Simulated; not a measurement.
According to plane-wave PAW r²SCAN, Na in the bcc (W type) structure (Im-3m) relaxes to a = 4.224 Å.

Electronic character: metallic (no gap).

The bulk modulus is 7.6 GPa. The relaxed-ion elastic constants in GPa are C11 = 8.7, C12 = 7.1, C44 = 6.3. The elastic constants imply a Debye temperature near 167 K.

Measured, for comparison: a (Å) 4.214 [static lattice; 0 K; as given in Daniel Mejia-Rodriguez, S. B. Trickey, Physical review. B. (2018), arXiv:1807.09216] against 4.224; B₀ (GPa) 7.9 [static lattice; 0 K; as given in Daniel Mejia-Rodriguez, S. B. Trickey, Physical review. B. (2018), arXiv:1807.09216] against 7.6; C11 (GPa) 8.2 [temperature not stated; as given in arXiv:1601.06701] against 8.7. The calculation is for a static lattice.

The cell was relaxed with r²SCAN under the symmetry of its start. As this level gives no gap, shear constants depend on the k-mesh and smearing (Fermi–Dirac, 0.1 eV here).

Potentials: the earlier of the program's two PAW sets. The files were generated under PBE; for other functionals the program regenerates the frozen cores, and for LDA and PBEsol the local potential too.
